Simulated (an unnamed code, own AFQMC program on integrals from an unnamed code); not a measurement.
# O2 (singlet): AFQMC on the coupled-cluster ladder at distance O1–O2 = 1.070 Å, 6-31G

How near does AFQMC come to the top of the ladder for O2 (singlet)?

Program: unnamed code, Gaussian basis, and an in-house AFQMC program on its integrals; all values are calculated. Level of theory: 6-31G, frozen cores. These are calculated values, not measurements.

The runs, in order: Full CI; PBE (unrestricted); r2SCAN (unrestricted); PBE0 (unrestricted); B3LYP (unrestricted); wB97M-V (unrestricted); B2PLYP (unrestricted); CCSD(T) on RHF; Full CI in the symmetry of the determinant; Full CI; CCSDT(Q) on RHF; CCSDTQ on RHF; Phaseless AFQMC, CISD trial on RHF; Free-projection AFQMC, CISD trial on RHF; UHF; CCSD(T) on UHF; Full CI; CCSDT(Q) on UHF; CCSDTQ on UHF; Phaseless AFQMC, CISD trial on UHF; Free-projection AFQMC, CISD trial on UHF.

10 further runs of the same task are left out: 10 that didn't finish.

## (1) The geometry

The geometry derives from a PBE0/def2-TZVP stationary point (not a proven minimum). One bond is set to the value named and the two fragments are kept rigid.

2 atoms, charge 0, spin multiplicity 1.

Atoms are counted from 1 here; the program's logs count them from 0.

Bond lengths: O1–O2 1.070 Å.

Geometry (Å):

```
O     0.00000    0.00000    0.00000
O     0.00000    0.00000    1.07000
```

## (2) Full CI

The input, in.yaml:

```yaml
crystal:
  periodic: [false, false, false]
  atoms:
    - {symbol: O, position_ang: [0.000000, 0.000000, 0.000000]}
    - {symbol: O, position_ang: [0.000000, 0.000000, 1.070000]}
basis:
  gaussian: {orbitals: 6-31G}
correlation: {method: fci, electrons: outside_noble_gas}
```

On the command line:

```bash
$ dft run in.yaml --threads 1 --pin off --events-out ev --progress --plain --max-ram 24576MiB --backend cuda --devices 0, --max-vram 18GiB
```

The log of the run, shortened:

```text
Functional definition: HF
  name "HF"
  cite "Fock, Z. Phys. 61, 126 (1930) doi:10.1007/BF01340294"
  parent pbe
[...]
268 factors; integrals over basis functions are off by at most 2.6e-8 eV
[...]
mean field -4066.10474929 eV, -149.4265934315 hartree, gradient 8.0e-6 eV, S^2 0.000000; 2 other end points of the search recorded, 0 dependent functions left out; unrestricted orbitals would lower it
[...]
unrestricted determinant -4067.50909437 eV, -149.4782021615 hartree, S^2 1.0114
2 core orbitals not correlated: weight in the atoms' cores, before any rotation towards them, 1.000 or more for the frozen orbitals, at most 0.000 for the correlated occupied ones
reference -4066.10474929 eV, -149.4265934315 hartree; 6, 6 occupied and 10, 10 virtual orbitals, 268 factors
state -4072.87921846 eV, -149.6755505819 hartree
Total energy: -4072.87921846 eV, -149.6755505819 hartree
```

Wall time 23 s (1 × NVIDIA H100 80GB HBM3 with 1 thread of AMD EPYC 7R13 (Zen 3), shared host); peak host memory 0.77 GiB.

From the report: 8,014,464 determinants, symmetry B1g.

## (3) PBE (unrestricted)

in.yaml, as its differences from that of step 2:

```diff
@@ -7,2 +7,4 @@
   gaussian: {orbitals: 6-31G}
-correlation: {method: fci, electrons: outside_noble_gas}
+magnetization: {spin_polarized: true, initial_magnetization: 0}
+hamiltonian: {xc: {name: PBE}}
+output: {orbitals: {seedname: orbitals}}
```

On the command line:

```bash
$ dft run in.yaml --threads 1 --pin off --events-out ev --progress --plain --max-ram 8192MiB --backend cpu
```

The log of the run, shortened:

```text
Functional definition: PBE
  name "PBE"
  cite "Perdew, Burke & Ernzerhof, Phys. Rev. Lett. 77, 3865 (1996) doi:10.1103/PhysRevLett.77.3865"
  parent pbe
[...]
155 factors; integrals over basis functions are off by at most 9.5e-5 eV
[...]
mean field -4083.02623836 eV, -150.0484466852 hartree, gradient 3.4e-5 eV, S^2 1.000692; 6 other end points of the search recorded, 0 dependent functions left out
reference -4083.02624542 eV, -150.0484469448 hartree; 8, 8 occupied and 10, 10 virtual orbitals, 155 factors
Total energy: -4083.02624542 eV, -150.0484469448 hartree
```

Run time: 0.78 s. Hardware: 1 thread of AMD EPYC 7R13 (Zen 3), shared host; peak memory 0.72 GiB.

From the report: ⟨S²⟩ of the determinant 1.001 (pure singlet: 0.00). The determinant is far from a pure spin state, so its energy mixes those of several spin states (harmless only where they are near-degenerate, as at dissociation).

## (4) r2SCAN (unrestricted)

in.yaml, as its differences from that of step 3:

```diff
@@ -8,3 +8,2 @@
 magnetization: {spin_polarized: true, initial_magnetization: 0}
-hamiltonian: {xc: {name: PBE}}
-output: {orbitals: {seedname: orbitals}}
+hamiltonian: {xc: {name: r2SCAN}}
```

Same command.

The log of the run, shortened:

```text
Functional definition: r2SCAN
  name "r2SCAN"
  cite "Furness, Kaplan, Ning, Perdew & Sun, J. Phys. Chem. Lett. 11, 8208 (2020) doi:10.1021/acs.jpclett.0c02405"
  cite "Furness, Kaplan, Ning, Perdew & Sun, J. Phys. Chem. Lett. 11, 9248 (2020) doi:10.1021/acs.jpclett.0c03077"
  parent r2scan
[...]
155 factors; integrals over basis functions are off by at most 9.5e-5 eV
[...]
mean field -4084.99943026 eV, -150.1209601499 hartree, gradient 2.0e-5 eV, S^2 1.002106; 5 other end points of the search recorded, 0 dependent functions left out
reference -4084.99943215 eV, -150.1209602194 hartree; 8, 8 occupied and 10, 10 virtual orbitals, 155 factors
Total energy: -4084.99943215 eV, -150.1209602194 hartree
```

Run time: 1.8 s. Hardware: 1 thread of AMD EPYC 7R13 (Zen 3), shared host; peak memory 0.72 GiB.

From the report: ⟨S²⟩ of the determinant 1.002 (pure singlet: 0.00). The determinant is far from a pure spin state, so its energy mixes those of several spin states (harmless only where they are near-degenerate, as at dissociation).

## (5) PBE0 (unrestricted)

in.yaml, as its differences from that of step 4:

```diff
@@ -8,2 +8,3 @@
 magnetization: {spin_polarized: true, initial_magnetization: 0}
-hamiltonian: {xc: {name: r2SCAN}}
+hamiltonian: {xc: {name: PBE0}}
+output: {orbitals: {seedname: orbitals}}
```

Same command.

The log of the run, shortened:

```text
Functional definition: PBE0
  name "PBE0"
  cite "Adamo & Barone, J. Chem. Phys. 110, 6158 (1999) doi:10.1063/1.478522"
  cite "Perdew, Burke & Ernzerhof, Phys. Rev. Lett. 77, 3865 (1996) doi:10.1103/PhysRevLett.77.3865"
  parent pbe
[...]
155 factors; integrals over basis functions are off by at most 9.5e-5 eV
[...]
mean field -4082.79089014 eV, -150.0397977974 hartree, gradient 3.7e-5 eV, S^2 1.002125; 4 other end points of the search recorded, 0 dependent functions left out
reference -4082.79089540 eV, -150.0397979909 hartree; 8, 8 occupied and 10, 10 virtual orbitals, 155 factors
Total energy: -4082.79089540 eV, -150.0397979909 hartree
```

Run time: 0.51 s. Hardware: 1 thread of AMD EPYC 7R13 (Zen 3), shared host; peak memory 0.72 GiB.

From the report: ⟨S²⟩ of the determinant 1.002 (pure singlet: 0.00). The determinant is far from a pure spin state, so its energy mixes those of several spin states (harmless only where they are near-degenerate, as at dissociation).

## (6) B3LYP (unrestricted)

in.yaml, as its differences from that of step 5:

```diff
@@ -8,3 +8,2 @@
 magnetization: {spin_polarized: true, initial_magnetization: 0}
-hamiltonian: {xc: {name: PBE0}}
-output: {orbitals: {seedname: orbitals}}
+hamiltonian: {xc: {name: B3LYP}}
```

The command is unchanged.

The log of the run, shortened:

```text
Functional definition: B3LYP
  name "B3LYP"
  cite "Stephens, Devlin, Chabalowski & Frisch, J. Phys. Chem. 98, 11623 (1994) doi:10.1021/j100096a001"
  cite "Becke, Phys. Rev. A 38, 3098 (1988) doi:10.1103/PhysRevA.38.3098"
  cite "Lee, Yang & Parr, Phys. Rev. B 37, 785 (1988) doi:10.1103/PhysRevB.37.785"
  cite "Vosko, Wilk & Nusair, Can. J. Phys. 58, 1200 (1980) doi:10.1139/p80-159"
[...]
155 factors; integrals over basis functions are off by at most 9.5e-5 eV
[...]
mean field -4086.91793979 eV, -150.1914640748 hartree, gradient 4.1e-5 eV, S^2 1.001834; 4 other end points of the search recorded, 0 dependent functions left out
reference -4086.91801271 eV, -150.1914667545 hartree; 8, 8 occupied and 10, 10 virtual orbitals, 155 factors
Total energy: -4086.91801271 eV, -150.1914667545 hartree
```

Wall time 0.51 s (1 thread of AMD EPYC 7R13 (Zen 3), shared host); peak memory 0.73 GiB.

From the report: ⟨S²⟩ of the determinant 1.002 (pure singlet: 0.00). The determinant is far from a pure spin state, so its energy mixes those of several spin states (harmless only where they are near-degenerate, as at dissociation).

## (7) wB97M-V (unrestricted)

in.yaml, as its differences from that of step 6:

```diff
@@ -8,2 +8,3 @@
 magnetization: {spin_polarized: true, initial_magnetization: 0}
-hamiltonian: {xc: {name: B3LYP}}
+hamiltonian: {xc: {name: wB97M-V}}
+output: {orbitals: {seedname: orbitals}}
```

The command is unchanged.

The log of the run, shortened:

```text
Functional definition: wB97M-V
  name "wB97M-V"
  cite "Mardirossian & Head-Gordon, J. Chem. Phys. 144, 214110 (2016) doi:10.1063/1.4952647"
  cite "Becke, J. Chem. Phys. 107, 8554 (1997) doi:10.1063/1.475007"
  cite "Vydrov & Van Voorhis, J. Chem. Phys. 133, 244103 (2010) doi:10.1063/1.3521275"
  # Of w^i u^j: cxij and so on, Table III.
[...]
  gx(w, u) = 1 - cx + cx01*u + cx10*w
[...]
155 factors; integrals over basis functions are off by at most 9.5e-5 eV
78 factors; integrals over basis functions are off by at most 2.1e-6 eV
[...]
mean field -4085.77327947 eV, -150.1493985838 hartree, gradient 4.4e-5 eV, S^2 1.001385; 4 other end points of the search recorded, 0 dependent functions left out
reference -4085.77328814 eV, -150.1493989026 hartree; 8, 8 occupied and 10, 10 virtual orbitals, 155 factors
Total energy: -4085.77328814 eV, -150.1493989026 hartree
```

Run time: 1.7 s. Hardware: 1 thread of AMD EPYC 7R13 (Zen 3), shared host; peak memory 0.73 GiB.

From the report: ⟨S²⟩ of the determinant 1.001 (pure singlet: 0.00). The determinant is far from a pure spin state, so its energy mixes those of several spin states (harmless only where they are near-degenerate, as at dissociation).

## (8) B2PLYP (unrestricted)

in.yaml, as its differences from that of step 7:

```diff
@@ -8,3 +8,3 @@
 magnetization: {spin_polarized: true, initial_magnetization: 0}
-hamiltonian: {xc: {name: wB97M-V}}
-output: {orbitals: {seedname: orbitals}}
+hamiltonian: {xc: {name: B2PLYP}}
+correlation: {electrons: outside_noble_gas}
```

Launched as before.

The log of the run, shortened:

```text
Functional definition: B2PLYP
  name "B2PLYP"
  cite "Grimme, J. Chem. Phys. 124, 034108 (2006) doi:10.1063/1.2148954"
  cite "Becke, Phys. Rev. A 38, 3098 (1988) doi:10.1103/PhysRevA.38.3098"
  cite "Lee, Yang & Parr, Phys. Rev. B 37, 785 (1988) doi:10.1103/PhysRevB.37.785"
[...]
155 factors; integrals over basis functions are off by at most 9.5e-5 eV
[...]
mean field -4080.56584298 eV, -149.9580288226 hartree, gradient 1.8e-6 eV, S^2 1.004892; 4 other end points of the search recorded, 0 dependent functions left out
2 core orbitals not correlated: weight in the atoms' cores, before any rotation towards them, 1.000 or more for the frozen orbitals, at most 0.000 for the correlated occupied ones
reference -4080.56588931 eV, -149.9580305253 hartree; 6, 6 occupied and 10, 10 virtual orbitals, 155 factors
second order -7.19016091 eV of doubles, -0.00000000 eV of singles
Total energy: -4082.50723276 eV, -150.0293735810 hartree
```

Wall time 0.54 s (1 thread of AMD EPYC 7R13 (Zen 3), shared host); peak memory 0.73 GiB.

From the report: ⟨S²⟩ of the determinant 1.005 (pure singlet: 0.00). The determinant is far from a pure spin state, so its energy mixes those of several spin states (harmless only where they are near-degenerate, as at dissociation).

## (9) CCSD(T) on RHF

The input, in.yaml:

```yaml
crystal:
  periodic: [false, false, false]
  atoms:
    - {symbol: O, position_ang: [0.000000, 0.000000, 0.000000]}
    - {symbol: O, position_ang: [0.000000, 0.000000, 1.070000]}
basis:
  gaussian: {orbitals: 6-31G}
magnetization: {spin_polarized: false}
correlation: {method: ccsd_t, electrons: outside_noble_gas, hamiltonian_folder: ham}
```

On the command line:

```bash
$ dft run in.yaml --threads 1 --pin off --events-out ev --progress --plain --max-ram 24576MiB --backend cuda --devices 0, --max-vram 18GiB
```

The log of the run, shortened:

```text
Functional definition: HF
  name "HF"
  cite "Fock, Z. Phys. 61, 126 (1930) doi:10.1007/BF01340294"
  parent pbe
[...]
155 factors; integrals over basis functions are off by at most 9.5e-5 eV
[...]
mean field -4066.10459635 eV, -149.4265878111 hartree, gradient 8.0e-6 eV, S^2 0.000000; 2 other end points of the search recorded, 0 dependent functions left out; unrestricted orbitals would lower it
[...]
reference -4066.10459635 eV, -149.4265878111 hartree; 6, 6 occupied and 10, 10 virtual orbitals, 155 factors
second order -6.22460938 eV of doubles, -0.00000000 eV of singles
cycle   1  -6.04832733 eV  change    1.8e-1 eV  update   5.7e-2
[...]
cycle  11  -6.33701977 eV  change    5.0e-6 eV  update   1.8e-6
perturbative correction -0.17671645 eV, -0.0064942098 hartree
Total energy: -4072.61833257 eV, -149.6659632019 hartree
```

It took 8 s on 1 × NVIDIA H100 80GB HBM3 with 1 thread of AMD EPYC 7R13 (Zen 3), shared host; peak host memory 0.79 GiB.

From the report: correlation -6.5137 eV; T1 0.010; largest double amplitude 0.16.

This run also writes the integrals to the folder ham.

## (10) Full CI in the symmetry of the determinant

The input, in.yaml:

```yaml
crystal:
  periodic: [false, false, false]
  atoms:
    - {symbol: O, position_ang: [0.000000, 0.000000, 0.000000]}
    - {symbol: O, position_ang: [0.000000, 0.000000, 1.070000]}
basis:
  gaussian: {orbitals: 6-31G, occupation: {up: {"Ag": 3, "B1u": 2, "B2g": 1, "B2u": 1, "B3u": 1}, down: {"Ag": 3, "B1u": 2, "B2g": 1, "B2u": 1, "B3u": 1}}}
correlation: {method: fci, electrons: outside_noble_gas}
```

Same command.

The log of the run, shortened:

```text
Functional definition: HF
  name "HF"
  cite "Fock, Z. Phys. 61, 126 (1930) doi:10.1007/BF01340294"
  parent pbe
[...]
268 factors; integrals over basis functions are off by at most 2.6e-8 eV
[...]
mean field -4066.10474929 eV, -149.4265934315 hartree, gradient 8.8e-7 eV, S^2 0.000000; 0 other end points of the search recorded, 0 dependent functions left out; unrestricted orbitals would lower it
[...]
unrestricted determinant -4067.50909437 eV, -149.4782021615 hartree, S^2 1.0114
2 core orbitals not correlated: weight in the atoms' cores, before any rotation towards them, 1.000 or more for the frozen orbitals, at most 0.000 for the correlated occupied ones
reference -4066.10474929 eV, -149.4265934315 hartree; 6, 6 occupied and 10, 10 virtual orbitals, 268 factors
state -4072.87921846 eV, -149.6755505819 hartree
Total energy: -4072.87921846 eV, -149.6755505819 hartree
```

It took 10 s on 1 × NVIDIA H100 80GB HBM3 with 1 thread of AMD EPYC 7R13 (Zen 3), shared host; peak host memory 0.76 GiB.

From the report: 8,019,904 determinants, symmetry Ag.

## (11) Full CI

The input, in.yaml:

```yaml
hamiltonian:
  integrals:
    folder: ../ham
correlation: {method: fci}
```

Same command.

The log of the run:

```text
Functional definition: HF
  name "HF"
  cite "Fock, Z. Phys. 61, 126 (1930) doi:10.1007/BF01340294"
  parent pbe
  exchange = exact_x
  correlation = 0
reference -4066.10459635 eV, -149.4265878111 hartree; 6, 6 occupied and 10, 10 virtual orbitals, 155 factors
state -4072.87897290 eV, -149.6755415577 hartree
Total energy: -4072.87897290 eV, -149.6755415577 hartree
```

Wall time 20 s (1 × NVIDIA H100 80GB HBM3 with 1 thread of AMD EPYC 7R13 (Zen 3), shared host); peak host memory 0.73 GiB.

From the report: 8,014,464 determinants.

## (12) CCSDT(Q) on RHF

The input, in.yaml:

```yaml
crystal:
  periodic: [false, false, false]
  atoms:
    - {symbol: O, position_ang: [0.000000, 0.000000, 0.000000]}
    - {symbol: O, position_ang: [0.000000, 0.000000, 1.070000]}
basis:
  gaussian: {orbitals: 6-31G}
magnetization: {spin_polarized: false}
correlation: {method: ccsdt_q, electrons: outside_noble_gas}
```

Launched as before.

The log of the run, shortened:

```text
Functional definition: HF
  name "HF"
  cite "Fock, Z. Phys. 61, 126 (1930) doi:10.1007/BF01340294"
  parent pbe
[...]
268 factors; integrals over basis functions are off by at most 2.6e-8 eV
[...]
mean field -4066.10474929 eV, -149.4265934315 hartree, gradient 8.0e-6 eV, S^2 0.000000; 2 other end points of the search recorded, 0 dependent functions left out; unrestricted orbitals would lower it
[...]
unrestricted determinant -4067.50909437 eV, -149.4782021615 hartree, S^2 1.0114
[...]
reference -4066.10474929 eV, -149.4265934315 hartree; 6, 6 occupied and 10, 10 virtual orbitals, 268 factors
second order -6.22472717 eV of doubles, -0.00000000 eV of singles
cycle   1  -6.04841461 eV  change    1.8e-1 eV  update   6.4e-2
[...]
cycle  17  -6.68613016 eV  change    8.5e-7 eV  update   1.7e-7
perturbative correction -0.12053491 eV, -0.0044295761 hartree
WARN: these amplitudes may be one of several solutions (largest doubles amplitude 0.82, level shift 0.00 eV)
Total energy: -4072.91141435 eV, -149.6767337587 hartree
```

Run time: 4 s. Hardware: 1 × NVIDIA H100 80GB HBM3 with 1 thread of AMD EPYC 7R13 (Zen 3), shared host; peak host memory 0.79 GiB.

From the report: correlation -6.8067 eV; T1 0.009; largest double amplitude 0.82. The report flags that the cluster equations may have other roots.

## (13) CCSDTQ on RHF

in.yaml, as its differences from that of step 12:

```diff
@@ -8,2 +8,2 @@
 magnetization: {spin_polarized: false}
-correlation: {method: ccsdt_q, electrons: outside_noble_gas}
+correlation: {method: ccsdtq, electrons: outside_noble_gas}
```

Same command.

The log of the run, shortened:

```text
Functional definition: HF
  name "HF"
  cite "Fock, Z. Phys. 61, 126 (1930) doi:10.1007/BF01340294"
  parent pbe
[...]
268 factors; integrals over basis functions are off by at most 2.6e-8 eV
[...]
mean field -4066.10474929 eV, -149.4265934315 hartree, gradient 8.0e-6 eV, S^2 0.000000; 2 other end points of the search recorded, 0 dependent functions left out; unrestricted orbitals would lower it
[...]
unrestricted determinant -4067.50909437 eV, -149.4782021615 hartree, S^2 1.0114
[...]
reference -4066.10474929 eV, -149.4265934315 hartree; 6, 6 occupied and 10, 10 virtual orbitals, 268 factors
second order -6.22472717 eV of doubles, -0.00000000 eV of singles
cycle   1  -6.04841375 eV  change    1.8e-1 eV  update   6.5e-2
[...]
cycle  21  -6.76741588 eV  change   -2.9e-7 eV  update   4.6e-8
WARN: these amplitudes may be one of several solutions (largest doubles amplitude 0.97, level shift 0.00 eV)
Total energy: -4072.87216516 eV, -149.6752913779 hartree
```

Run time: 10 s. Hardware: 1 × NVIDIA H100 80GB HBM3 with 1 thread of AMD EPYC 7R13 (Zen 3), shared host; peak host memory 0.8 GiB.

From the report: correlation -6.7674 eV; T1 0.009; largest double amplitude 0.97. The report flags that the cluster equations may have other roots.

## (14) Phaseless AFQMC, CISD trial on RHF

It reads the integrals that the CCSD(T) run on this determinant wrote.

On the command line:

```bash
$ afqmc ham --method phaseless --trial cisd --walkers 4000 --populations 20 --least-time 60 --time-step 0.005 --steps-per-block 50 --equilibration-blocks 28 --max-blocks 4000 --target-error 0.00021 --factor-cut 1e-05 --seed 2437 --release-times 0.24,0.51,0.99,1.62,2.4 --release-step 0.03 --release-every 3 --taylor-order 6
```

The log of the run:

```text
orbitals 16  electrons 6 6  factors 91 of 155
reference energy -149.42658781 Eh
CCSD correlation -0.23288083 Eh in 11 cycles, weight of the determinant in the CISD state 0.9051
energy of the start -149.659460 Eh
 block  time / (1/Eh)  mean weight  energy / Eh
     1     0.250  1.0002  -149.657492
     2     0.500  1.0000  -149.660633
     3     0.750  1.0002  -149.662077
     4     1.000  1.0001  -149.664179
     5     1.250  0.9997  -149.664093
     6     1.500  1.0002  -149.665758
     7     1.750  1.0000  -149.664158
     8     2.000  1.0001  -149.663953
     9     2.250  1.0002  -149.664279
    10     2.500  0.9998  -149.663877
    11     2.750  1.0000  -149.665144
    13     3.250  1.0000  -149.666634
    15     3.750  1.0002  -149.665413
    17     4.250  1.0001  -149.666345
    19     4.750  0.9998  -149.664576
    21     5.250  1.0000  -149.666873
    23     5.750  1.0002  -149.665837
    25     6.250  1.0003  -149.666698
    27     6.750  1.0000  -149.666931
    29     7.250  0.9997  -149.666108
    31     7.750  1.0004  -149.667851
    33     8.250  1.0000  -149.667940
    35     8.750  1.0001  -149.668567
    37     9.250  0.9996  -149.668635
    39     9.750  1.0002  -149.665338
    41    10.250  0.9998  -149.668575
    43    10.750  1.0002  -149.667851
    45    11.250  1.0000  -149.668432
    47    11.750  0.9999  -149.667947
    49    12.250  1.0003  -149.667236
    51    12.750  1.0002  -149.668674
    53    13.250  1.0000  -149.669214
    55    13.750  1.0000  -149.669523
    57    14.250  1.0001  -149.668378
    59    14.750  1.0001  -149.668908
    61    15.250  1.0002  -149.668878
    63    15.750  1.0000  -149.667609
    65    16.250  1.0003  -149.671075
    67    16.750  1.0001  -149.671842
    69    17.250  1.0000  -149.671496
    71    17.750  1.0001  -149.669867
    73    18.250  0.9994  -149.668977
    75    18.750  1.0001  -149.669899
    77    19.250  0.9998  -149.670636
    79    19.750  0.9999  -149.669957
    81    20.250  0.9993  -149.671554
    83    20.750  1.0002  -149.670811
    85    21.250  1.0001  -149.668711
    87    21.750  1.0001  -149.670595
    89    22.250  1.0000  -149.670320
    91    22.750  1.0005  -149.668884
    93    23.250  1.0004  -149.672711
    95    23.750  1.0004  -149.671249
    97    24.250  1.0001  -149.671477
    99    24.750  1.0001  -149.672009
   101    25.250  0.9998  -149.671101
   103    25.750  0.9995  -149.669130
   105    26.250  1.0003  -149.671467
   107    26.750  0.9998  -149.669928
   109    27.250  0.9995  -149.672384
   111    27.750  0.9999  -149.671290
   113    28.250  0.9996  -149.671717
   115    28.750  0.9998  -149.673073
   117    29.250  1.0002  -149.671341
error from the spread of 20 populations
released: time / (1/Eh)  energy / Eh  error  mean overlap
  0.24  -149.670522  0.000170  0.9989
  0.51  -149.670411  0.000170  0.9994
  0.99  -149.670589  0.000213  0.9995
  1.62  -149.670557  0.000191  1.0017
  2.40  -149.670354  0.000277  1.0094
energy -149.669922 +/- 0.000201 Eh
```

Energy -4072.7260 ± 0.0055 eV. The run doesn't count as converged. Caveats: constraint bias not in the error; halves of the run differ.

[end of part 1 of 2]
